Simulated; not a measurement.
# CO with SO₂: superposition error and deformation, part 2 of 3

Gaussian basis. Earlier steps stand in the parts before.

## 12. HSE06-D4/def2-TZVPPD

The inputs:

a/in.yaml

```yaml
crystal:
  periodic: [false, false, false]
  atoms:
    - {symbol: C, position_ang: [-0.285940, -0.068407, -1.768944]}
    - {symbol: O, position_ang: [-0.228646, 0.281389, -2.833508]}
basis:
  gaussian: {orbitals: "def2-TZVPPD.json"}
hamiltonian: {xc: hse06, dispersion: d4}
```

b/in.yaml

```yaml
crystal:
  periodic: [false, false, false]
  atoms:
    - {symbol: O, position_ang: [-0.761910, 0.751204, 1.702924]}
    - {symbol: S, position_ang: [-0.076225, -0.487402, 1.491577]}
    - {symbol: O, position_ang: [1.352722, -0.476684, 1.407951]}
basis:
  gaussian: {orbitals: "def2-TZVPPD.json"}
hamiltonian: {xc: hse06, dispersion: d4}
```

Each run has its own folder and the same command.

Command:

```bash
> dft run in.yaml --threads 4 --pin off --events-out ev --progress --plain --max-ram 9574MiB
```

a printed (excerpt; [...] marks lines left out):

```text
Functional definition: HSE06
  name "HSE06"
  cite "Heyd, Scuseria & Ernzerhof, J. Chem. Phys. 118, 8207 (2003) doi:10.1063/1.1564060"
  cite "Krukau, Vydrov, Izmaylov & Scuseria, J. Chem. Phys. 125, 224106 (2006) doi:10.1063/1.2404663"
  cite "Heyd & Scuseria, J. Chem. Phys. 120, 7274 (2004) doi:10.1063/1.1668634"
  cite "Ernzerhof & Perdew, J. Chem. Phys. 109, 3313 (1998) doi:10.1063/1.476928"
[...]
358 factors; their error is unknown
28 factors; integrals over basis functions are off by at most 2.1e-4 eV
[...]
mean field -3081.03744609 eV, -113.2260377416 hartree, gradient 7.2e-5 eV, S^2 0.000000; 0 other end points of the search recorded, 0 dependent functions left out
reference -3081.03747938 eV, -113.2260389650 hartree; 7, 7 occupied and 70, 70 virtual orbitals, 358 factors
Total energy: -3081.04534120 eV, -113.2263278816 hartree
```

b printed (excerpt; [...] marks lines left out):

```text
Functional definition: HSE06
  name "HSE06"
  cite "Heyd, Scuseria & Ernzerhof, J. Chem. Phys. 118, 8207 (2003) doi:10.1063/1.1564060"
  cite "Krukau, Vydrov, Izmaylov & Scuseria, J. Chem. Phys. 125, 224106 (2006) doi:10.1063/1.2404663"
  cite "Heyd & Scuseria, J. Chem. Phys. 120, 7274 (2004) doi:10.1063/1.1668634"
  cite "Ernzerhof & Perdew, J. Chem. Phys. 109, 3313 (1998) doi:10.1063/1.476928"
[...]
724 factors; their error is unknown
48 factors; integrals over basis functions are off by at most 9.4e-5 eV
[...]
mean field -14922.75761217 eV, -548.4012272387 hartree, gradient 5.6e-5 eV, S^2 0.000000; 0 other end points of the search recorded, 0 dependent functions left out
reference -14922.75765718 eV, -548.4012288929 hartree; 16, 16 occupied and 115, 115 virtual orbitals, 724 factors
Total energy: -14922.79067943 eV, -548.4024424382 hartree
```

Times: 0.3 s (a), 0.75 s (b) on 4 threads of Arm Neoverse V1, shared host.

## 13. CCSD(T)/def2-TZVPPD

The same edit goes into each in.yaml of step 12 (a, b):

```diff
-hamiltonian: {xc: hse06, dispersion: d4}
+correlation: {method: ccsd_t}
```

Each run has its own folder and the same command.

Command:

```bash
> dft run in.yaml --threads 4 --pin off --events-out ev --progress --plain --max-ram 9574MiB
```

Log of a (excerpt; [...] marks lines left out):

```text
Functional definition: HF
  name "HF"
  cite "Fock, Z. Phys. 61, 126 (1930) doi:10.1007/BF01340294"
  parent pbe
[...]
485 factors; integrals over basis functions are off by at most 1.1e-3 eV
[...]
mean field -3069.07288922 eV, -112.7863483864 hartree, gradient 1.5e-6 eV, S^2 0.000000; 0 other end points of the search recorded, 0 dependent functions left out
2 core orbitals not correlated: weight in the atoms' cores, before any rotation towards them, 1.000 or more for the frozen orbitals, at most 0.000 for the correlated occupied ones
reference -3069.07288922 eV, -112.7863483864 hartree; 5, 5 occupied and 70, 70 virtual orbitals, 485 factors
second order -9.61700112 eV of doubles, -0.00000000 eV of singles
cycle   1  -9.32054266 eV  change    3.0e-1 eV  update   9.2e-2
[...]
cycle   9  -9.71754012 eV  change    6.6e-6 eV  update   4.1e-6
perturbative correction -0.45542237 eV, -0.0167364633 hartree
Total energy: -3079.24585170 eV, -113.1601978623 hartree
```

b printed (excerpt; [...] marks lines left out):

```text
Functional definition: HF
  name "HF"
  cite "Fock, Z. Phys. 61, 126 (1930) doi:10.1007/BF01340294"
  parent pbe
[...]
803 factors; integrals over basis functions are off by at most 6.7e-4 eV
[...]
mean field -14892.94633302 eV, -547.3056829370 hartree, gradient 3.4e-6 eV, S^2 0.000000; 0 other end points of the search recorded, 0 dependent functions left out
7 core orbitals not correlated: weight in the atoms' cores, before any rotation towards them, 1.000 or more for the frozen orbitals, at most 0.000 for the correlated occupied ones
reference -14892.94633302 eV, -547.3056829370 hartree; 9, 9 occupied and 115, 115 virtual orbitals, 803 factors
second order -17.92324259 eV of doubles, -0.00000000 eV of singles
cycle   1  -16.97425905 eV  change    9.5e-1 eV  update   1.4e-1
[...]
cycle  10  -17.74014404 eV  change    1.8e-5 eV  update   1.2e-5
perturbative correction -0.92726118 eV, -0.0340762199 hartree
Total energy: -14911.61373824 eV, -547.9916974255 hartree
```

Times: 0.35 s (a), 1.9 s (b) on 4 threads of Arm Neoverse V1, shared host.

## 14. Relaxing CO alone

Contents of relax-a/in.yaml:

```yaml
crystal:
  periodic: [false, false, false]
  atoms:
    - {symbol: C, position_ang: [-0.285940, -0.068407, -1.768944]}
    - {symbol: O, position_ang: [-0.228646, 0.281389, -2.833508]}
basis:
  gaussian: {orbitals: def2-TZVP}
hamiltonian: {xc: pbe0, dispersion: d4}
relax: {f_tol: 0.005, max_steps: 200}
```

Command:

```bash
> dft run in.yaml --threads 4 --pin off --events-out ev --progress --plain --max-ram 9574MiB
```

Standard output (excerpt; [...] marks lines left out):

```text
Functional definition: PBE0
  name "PBE0"
  cite "Adamo & Barone, J. Chem. Phys. 110, 6158 (1999) doi:10.1063/1.478522"
  cite "Perdew, Burke & Ernzerhof, Phys. Rev. Lett. 77, 3865 (1996) doi:10.1103/PhysRevLett.77.3865"
  parent pbe
[...]
331 factors; their error is unknown
[...]
mean field -3081.17172667 eV, -113.2309724618 hartree, gradient 2.2e-5 eV, S^2 0.000000; 0 other end points of the search recorded, 0 dependent functions left out
[...]
reference -3081.17186057 eV, -113.2309773826 hartree; 7, 7 occupied and 55, 55 virtual orbitals, 331 factors
Total energy: -3081.18046017 eV, -113.2312934122 hartree
Atom 0 at    -0.285975    -0.068624    -1.768285 Å, force     0.000172     0.001050    -0.003196 eV/Å
Atom 1 at    -0.228611     0.281606    -2.834167 Å, force    -0.000172    -0.001050     0.003196 eV/Å
Dipole moment:     0.001357     0.008285    -0.025215 e Å
```

Wall time 0.55 s (4 threads of Arm Neoverse V1, shared host).

The steps of the relaxation:

```csv
step,energy from step 1 (eV),largest force component (eV/Å)
1,0.0000,0.1644
2,-0.0001,0.0032
```

The bond:

```csv
bond,before (Å),after (Å),change (Å)
C1–O2,1.122,1.123,+0.001
```

## 15. Relaxing SO₂ alone

Contents of relax-b/in.yaml:

```yaml
crystal:
  periodic: [false, false, false]
  atoms:
    - {symbol: O, position_ang: [-0.761910, 0.751204, 1.702924]}
    - {symbol: S, position_ang: [-0.076225, -0.487402, 1.491577]}
    - {symbol: O, position_ang: [1.352722, -0.476684, 1.407951]}
basis:
  gaussian: {orbitals: def2-TZVP}
hamiltonian: {xc: pbe0, dispersion: d4}
relax: {f_tol: 0.005, max_steps: 200}
```

Command:

```bash
> dft run in.yaml --threads 4 --pin off --events-out ev --progress --plain --max-ram 9574MiB
```

Standard output (excerpt; [...] marks lines left out):

```text
Functional definition: PBE0
  name "PBE0"
  cite "Adamo & Barone, J. Chem. Phys. 110, 6158 (1999) doi:10.1063/1.478522"
  cite "Perdew, Burke & Ernzerhof, Phys. Rev. Lett. 77, 3865 (1996) doi:10.1103/PhysRevLett.77.3865"
  parent pbe
[...]
573 factors; their error is unknown
[...]
mean field -14923.02479180 eV, -548.4110459091 hartree, gradient 3.2e-5 eV, S^2 0.000000; 0 other end points of the search recorded, 0 dependent functions left out
[...]
reference -14923.02486647 eV, -548.4110486533 hartree; 16, 16 occupied and 83, 83 virtual orbitals, 573 factors
Total energy: -14923.06066717 eV, -548.4123643047 hartree
Atom 0 at    -0.763172     0.751135     1.702990 Å, force     0.001786    -0.002603    -0.000465 eV/Å
Atom 1 at    -0.075516    -0.486210     1.491699 Å, force     0.001385     0.002328     0.000238 eV/Å
Atom 2 at     1.353275    -0.477807     1.407763 Å, force    -0.003171     0.000275     0.000227 eV/Å
Dipole moment:    -0.179360    -0.301484    -0.030821 e Å
```

It took 1.8 s on 4 threads of Arm Neoverse V1, shared host.

Step by step:

```csv
step,energy from step 1 (eV),largest force component (eV/Å)
1,0.0000,0.0429
2,0.0000,0.0317
3,-0.0001,0.0032
```

Close pairs (by a distance rule), those that changed most:

```csv
bond,before (Å),after (Å),change (Å)
S2–O3,1.431,1.431,-0.000
O1–S2,1.431,1.431,-0.000
```

## 16. PBE-D4/def2-TZVPPD

Contents of free-a/in.yaml:

```yaml
crystal:
  periodic: [false, false, false]
  atoms:
    - {symbol: C, position_ang: [-0.285975, -0.068624, -1.768285]}
    - {symbol: O, position_ang: [-0.228611, 0.281606, -2.834167]}
basis:
  gaussian: {orbitals: "def2-TZVPPD.json"}
hamiltonian: {xc: pbe, dispersion: d4}
```

Contents of free-b/in.yaml:

```yaml
crystal:
  periodic: [false, false, false]
  atoms:
    - {symbol: O, position_ang: [-0.763172, 0.751135, 1.702990]}
    - {symbol: S, position_ang: [-0.075516, -0.486210, 1.491699]}
    - {symbol: O, position_ang: [1.353275, -0.477807, 1.407763]}
basis:
  gaussian: {orbitals: "def2-TZVPPD.json"}
hamiltonian: {xc: pbe, dispersion: d4}
```

One command serves all of them, each in its own folder.

Command:

```bash
> dft run in.yaml --threads 4 --pin off --events-out ev --progress --plain --max-ram 9574MiB
```

Log of free-a (excerpt; [...] marks lines left out):

```text
Functional definition: PBE
  name "PBE"
  cite "Perdew, Burke & Ernzerhof, Phys. Rev. Lett. 77, 3865 (1996) doi:10.1103/PhysRevLett.77.3865"
  parent pbe
[...]
358 factors; their error is unknown
[...]
mean field -3081.26519959 eV, -113.2344075284 hartree, gradient 4.7e-5 eV, S^2 0.000000; 0 other end points of the search recorded, 0 dependent functions left out
reference -3081.26523588 eV, -113.2344088621 hartree; 7, 7 occupied and 70, 70 virtual orbitals, 358 factors
Total energy: -3081.27585200 eV, -113.2347989971 hartree
```

free-b printed (excerpt; [...] marks lines left out):

```text
Functional definition: PBE
  name "PBE"
  cite "Perdew, Burke & Ernzerhof, Phys. Rev. Lett. 77, 3865 (1996) doi:10.1103/PhysRevLett.77.3865"
  parent pbe
[...]
686 factors; their error is unknown
[...]
mean field -14922.84672151 eV, -548.4045019465 hartree, gradient 3.2e-5 eV, S^2 0.000000; 0 other end points of the search recorded, 0 dependent functions left out
reference -14922.84676682 eV, -548.4045036120 hartree; 16, 16 occupied and 115, 115 virtual orbitals, 686 factors
Total energy: -14922.89051438 eV, -548.4061113051 hartree
```

Wall times: 0.2 s (free-a), 0.55 s (free-b) on 4 threads of Arm Neoverse V1, shared host.

## 17. r2SCAN-D4/def2-TZVPPD

Each input of step 16 (free-a, free-b) changes in the same lines:

```diff
-hamiltonian: {xc: pbe, dispersion: d4}
+hamiltonian: {xc: r2scan, dispersion: d4}
```

One command serves all of them, each in its own folder.

Command:

```bash
> dft run in.yaml --threads 4 --pin off --events-out ev --progress --plain --max-ram 9574MiB
```

Log of free-a (excerpt; [...] marks lines left out):

```text
Functional definition: r2SCAN
  name "r2SCAN"
  cite "Furness, Kaplan, Ning, Perdew & Sun, J. Phys. Chem. Lett. 11, 8208 (2020) doi:10.1021/acs.jpclett.0c02405"
  cite "Furness, Kaplan, Ning, Perdew & Sun, J. Phys. Chem. Lett. 11, 9248 (2020) doi:10.1021/acs.jpclett.0c03077"
  parent r2scan
[...]
358 factors; their error is unknown
[...]
mean field -3083.01761199 eV, -113.2988074963 hartree, gradient 2.6e-5 eV, S^2 0.000000; 0 other end points of the search recorded, 0 dependent functions left out
reference -3083.01762274 eV, -113.2988078912 hartree; 7, 7 occupied and 70, 70 virtual orbitals, 358 factors
Total energy: -3083.01996282 eV, -113.2988938876 hartree
```

Log of free-b (excerpt; [...] marks lines left out):

```text
Functional definition: r2SCAN
  name "r2SCAN"
  cite "Furness, Kaplan, Ning, Perdew & Sun, J. Phys. Chem. Lett. 11, 8208 (2020) doi:10.1021/acs.jpclett.0c02405"
  cite "Furness, Kaplan, Ning, Perdew & Sun, J. Phys. Chem. Lett. 11, 9248 (2020) doi:10.1021/acs.jpclett.0c03077"
  parent r2scan
[...]
686 factors; their error is unknown
[...]
mean field -14928.65468268 eV, -548.6179405828 hartree, gradient 1.0e-5 eV, S^2 0.000000; 0 other end points of the search recorded, 0 dependent functions left out
reference -14928.65469875 eV, -548.6179411735 hartree; 16, 16 occupied and 115, 115 virtual orbitals, 686 factors
Total energy: -14928.66416454 eV, -548.6182890348 hartree
```

Wall times: 0.5 s (free-a), 1.1 s (free-b) on 4 threads of Arm Neoverse V1, shared host.

## 18. PBE0-D4/def2-TZVPPD

The same edit goes into each in.yaml of step 17 (free-a, free-b):

```diff
-hamiltonian: {xc: r2scan, dispersion: d4}
+hamiltonian: {xc: pbe0, dispersion: d4}
+output: {orbitals: {seedname: orbitals}}
```

Each run has its own folder and the same command.

Command:

```bash
> dft run in.yaml --threads 4 --pin off --events-out ev --progress --plain --max-ram 9574MiB
```

Log of free-a (excerpt; [...] marks lines left out):

```text
Functional definition: PBE0
  name "PBE0"
  cite "Adamo & Barone, J. Chem. Phys. 110, 6158 (1999) doi:10.1063/1.478522"
  cite "Perdew, Burke & Ernzerhof, Phys. Rev. Lett. 77, 3865 (1996) doi:10.1103/PhysRevLett.77.3865"
  parent pbe
[...]
358 factors; their error is unknown
[...]
mean field -3081.18019415 eV, -113.2312836361 hartree, gradient 7.0e-5 eV, S^2 0.000000; 0 other end points of the search recorded, 0 dependent functions left out
reference -3081.18021959 eV, -113.2312845710 hartree; 7, 7 occupied and 70, 70 virtual orbitals, 358 factors
Total energy: -3081.18881920 eV, -113.2316006007 hartree
```

Log of free-b (excerpt; [...] marks lines left out):

```text
Functional definition: PBE0
  name "PBE0"
  cite "Adamo & Barone, J. Chem. Phys. 110, 6158 (1999) doi:10.1063/1.478522"
  cite "Perdew, Burke & Ernzerhof, Phys. Rev. Lett. 77, 3865 (1996) doi:10.1103/PhysRevLett.77.3865"
  parent pbe
[...]
724 factors; their error is unknown
[...]
mean field -14923.11678972 eV, -548.4144267703 hartree, gradient 4.5e-5 eV, S^2 0.000000; 0 other end points of the search recorded, 0 dependent functions left out
reference -14923.11682381 eV, -548.4144280230 hartree; 16, 16 occupied and 115, 115 virtual orbitals, 724 factors
Total energy: -14923.15262450 eV, -548.4157436744 hartree
```

Times: 0.25 s (free-a), 0.65 s (free-b) on 4 threads of Arm Neoverse V1, shared host.

## 19. B3LYP-D4/def2-TZVPPD

The same edit goes into each in.yaml of step 18 (free-a, free-b):

```diff
-hamiltonian: {xc: pbe0, dispersion: d4}
-output: {orbitals: {seedname: orbitals}}
+hamiltonian: {xc: {name: B3LYP}, dispersion: d4}
```

Each run has its own folder and the same command.

Command:

```bash
> dft run in.yaml --threads 4 --pin off --events-out ev --progress --plain --max-ram 9574MiB
```

Log of free-a (excerpt; [...] marks lines left out):

```text
Functional definition: B3LYP
  name "B3LYP"
  cite "Stephens, Devlin, Chabalowski & Frisch, J. Phys. Chem. 98, 11623 (1994) doi:10.1021/j100096a001"
  cite "Becke, Phys. Rev. A 38, 3098 (1988) doi:10.1103/PhysRevA.38.3098"
  cite "Lee, Yang & Parr, Phys. Rev. B 37, 785 (1988) doi:10.1103/PhysRevB.37.785"
  cite "Vosko, Wilk & Nusair, Can. J. Phys. 58, 1200 (1980) doi:10.1139/p80-159"
[...]
358 factors; their error is unknown
[...]
mean field -3084.76000337 eV, -113.3628391985 hartree, gradient 4.6e-5 eV, S^2 0.000000; 0 other end points of the search recorded, 0 dependent functions left out
reference -3084.76018724 eV, -113.3628459555 hartree; 7, 7 occupied and 70, 70 virtual orbitals, 358 factors
Total energy: -3084.77748239 eV, -113.3634815405 hartree
```

free-b printed (excerpt; [...] marks lines left out):

```text
Functional definition: B3LYP
  name "B3LYP"
  cite "Stephens, Devlin, Chabalowski & Frisch, J. Phys. Chem. 98, 11623 (1994) doi:10.1021/j100096a001"
  cite "Becke, Phys. Rev. A 38, 3098 (1988) doi:10.1103/PhysRevA.38.3098"
  cite "Lee, Yang & Parr, Phys. Rev. B 37, 785 (1988) doi:10.1103/PhysRevB.37.785"
  cite "Vosko, Wilk & Nusair, Can. J. Phys. 58, 1200 (1980) doi:10.1139/p80-159"
[...]
712 factors; their error is unknown
[...]
mean field -14931.59133019 eV, -548.7258603885 hartree, gradient 3.2e-5 eV, S^2 0.000000; 0 other end points of the search recorded, 0 dependent functions left out
reference -14931.59155233 eV, -548.7258685519 hartree; 16, 16 occupied and 115, 115 virtual orbitals, 712 factors
Total energy: -14931.66337637 eV, -548.7285080367 hartree
```

They took 0.25 s (free-a), 0.75 s (free-b) on 4 threads of Arm Neoverse V1, shared host.

## 20. wB97X-V/def2-TZVPPD

Each input of step 19 (free-a, free-b) changes in the same lines:

```diff
-hamiltonian: {xc: {name: B3LYP}, dispersion: d4}
+hamiltonian: {xc: {name: wB97X-V}}
```

Each run has its own folder and the same command.

Command:

```bash
> dft run in.yaml --threads 4 --pin off --events-out ev --progress --plain --max-ram 9574MiB
```

free-a printed (excerpt; [...] marks lines left out):

```text
Functional definition: wB97X-V
  name "wB97X-V"
  cite "Mardirossian & Head-Gordon, Phys. Chem. Chem. Phys. 16, 9904 (2014) doi:10.1039/C3CP54374A"
  cite "Becke, J. Chem. Phys. 107, 8554 (1997) doi:10.1063/1.475007"
  cite "Vydrov & Van Voorhis, J. Chem. Phys. 133, 244103 (2010) doi:10.1063/1.3521275"
[...]
      + integral(e_c_pw_opposite_spin*poly(b97_u_opposite, cos0, cos1)) + vv10(b, c)
358 factors; their error is unknown
99 factors; integrals over basis functions are off by at most 9.4e-5 eV
[...]
mean field -3083.75692503 eV, -113.3259767492 hartree, gradient 3.7e-5 eV, S^2 0.000000; 0 other end points of the search recorded, 0 dependent functions left out
reference -3083.75692339 eV, -113.3259766892 hartree; 7, 7 occupied and 70, 70 virtual orbitals, 358 factors
Total energy: -3083.75692339 eV, -113.3259766892 hartree
```

free-b printed (excerpt; [...] marks lines left out):

```text
Functional definition: wB97X-V
  name "wB97X-V"
  cite "Mardirossian & Head-Gordon, Phys. Chem. Chem. Phys. 16, 9904 (2014) doi:10.1039/C3CP54374A"
  cite "Becke, J. Chem. Phys. 107, 8554 (1997) doi:10.1063/1.475007"
  cite "Vydrov & Van Voorhis, J. Chem. Phys. 133, 244103 (2010) doi:10.1063/1.3521275"
[...]
      + integral(e_c_pw_opposite_spin*poly(b97_u_opposite, cos0, cos1)) + vv10(b, c)
707 factors; their error is unknown
163 factors; integrals over basis functions are off by at most 3.8e-5 eV
[...]
mean field -14928.02396372 eV, -548.5947620887 hartree, gradient 1.9e-5 eV, S^2 0.000000; 0 other end points of the search recorded, 0 dependent functions left out
reference -14928.02396150 eV, -548.5947620072 hartree; 16, 16 occupied and 115, 115 virtual orbitals, 707 factors
Total energy: -14928.02396150 eV, -548.5947620072 hartree
```

Wall times: 0.5 s (free-a), 1.7 s (free-b) on 4 threads of Arm Neoverse V1, shared host.

## 21. wB97M-V/def2-TZVPPD

The same edit goes into each in.yaml of step 20 (free-a, free-b):

```diff
-hamiltonian: {xc: {name: wB97X-V}}
+hamiltonian: {xc: {name: wB97M-V}}
```

Each run has its own folder and the same command.

Command:

```bash
> dft run in.yaml --threads 4 --pin off --events-out ev --progress --plain --max-ram 9574MiB
```

Output in free-a (excerpt; [...] marks lines left out):

```text
Functional definition: wB97M-V
  name "wB97M-V"
  cite "Mardirossian & Head-Gordon, J. Chem. Phys. 144, 214110 (2016) doi:10.1063/1.4952647"
  cite "Becke, J. Chem. Phys. 107, 8554 (1997) doi:10.1063/1.475007"
  cite "Vydrov & Van Voorhis, J. Chem. Phys. 133, 244103 (2010) doi:10.1063/1.3521275"
  # Of w^i u^j: cxij and so on, Table III.
[...]
  gx(w, u) = 1 - cx + cx01*u + cx10*w
[...]
      + integral(e_c_pw_mod_opposite_spin*gos(b97_w_opposite, b97_u_opposite)) + vv10(b, c)
358 factors; their error is unknown
99 factors; integrals over basis functions are off by at most 9.4e-5 eV
[...]
mean field -3084.11261569 eV, -113.3390481399 hartree, gradient 3.3e-5 eV, S^2 0.000000; 0 other end points of the search recorded, 0 dependent functions left out
reference -3084.11265771 eV, -113.3390496843 hartree; 7, 7 occupied and 70, 70 virtual orbitals, 358 factors
Total energy: -3084.11265771 eV, -113.3390496843 hartree
```

free-b printed (excerpt; [...] marks lines left out):

```text
Functional definition: wB97M-V
  name "wB97M-V"
  cite "Mardirossian & Head-Gordon, J. Chem. Phys. 144, 214110 (2016) doi:10.1063/1.4952647"
  cite "Becke, J. Chem. Phys. 107, 8554 (1997) doi:10.1063/1.475007"
  cite "Vydrov & Van Voorhis, J. Chem. Phys. 133, 244103 (2010) doi:10.1063/1.3521275"
  # Of w^i u^j: cxij and so on, Table III.
[...]
  gx(w, u) = 1 - cx + cx01*u + cx10*w
[...]
      + integral(e_c_pw_mod_opposite_spin*gos(b97_w_opposite, b97_u_opposite)) + vv10(b, c)
686 factors; their error is unknown
163 factors; integrals over basis functions are off by at most 3.8e-5 eV
[...]
mean field -14929.75276466 eV, -548.6582943512 hartree, gradient 2.7e-5 eV, S^2 0.000000; 0 other end points of the search recorded, 0 dependent functions left out
reference -14929.75282108 eV, -548.6582964246 hartree; 16, 16 occupied and 115, 115 virtual orbitals, 686 factors
Total energy: -14929.75282108 eV, -548.6582964246 hartree
```

They took 0.55 s (free-a), 1.9 s (free-b) on 4 threads of Arm Neoverse V1, shared host.

[end of part 2 of 3]
